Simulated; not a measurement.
According to plane-wave PAW PBE+D3(BJ), Ta in the bcc (W type) structure (Im-3m) relaxes to a = 3.286 Å.

Electronic character: metallic (no gap).

Measured, for comparison: a (Å) 3.299 [static lattice; 0 K; as given in Daniel Mejia-Rodriguez, S. B. Trickey, Physical review. B. (2018), arXiv:1807.09216] against 3.286. The calculation is for a static lattice.

Symmetry was held in the PBE+D3(BJ) relaxation. No spin polarisation was allowed. The pairwise dispersion correction was not fitted to metals. Scalar-relativistic: spin–orbit coupling is off unless named, which matters more the heavier the elements.

Potentials: the earlier of the program's two PAW sets.
